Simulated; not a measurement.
Cubic perovskite KTaO₃: properties by level of theory

Reference values: bulk modulus 220 GPa (measured, temperature not stated, not corrected to a static lattice; as tabulated in Tinte et al. (1998), arXiv:cond-mat/9809379); band gap 3.64 eV (measured, temperature not stated, no zero-point or thermal correction, indirect; as tabulated in Himmetoglu and Janotti (2016), arXiv:1601.06205).

| level (code) | lattice parameter a (Å) | bulk modulus B0 (GPa) | band gap (eV) |
|---|---|---|---|
| PBE | 4.025 | 188 | 2.22 |
| PBE+SOC | 4.023 | 188 | 2.08 |
| PBEsol | 3.985 | 203 | 2.13 |
| Hartree–Fock | 3.992 | 233 | 11.95 |

Computed values are for a static lattice. Levels without +SOC have no spin–orbit coupling; where heavier elements are present it shifts gaps, mostly down, and can invert bands.  Band gaps are at the measured cell (a = 3.9885 Å); lattice parameters and bulk moduli come from each level's own equation of state. Cutoffs and k meshes differ between the levels. The program's density-functional and Hartree–Fock values are scalar-relativistic unless marked +SOC, with PAW data made under PBE.

The program's density-functional and Hartree–Fock values are scalar-relativistic unless marked +SOC, with PAW data made under PBE.

The computed numbers hold no vibrational or temperature effects.

The program is a first-principles code.
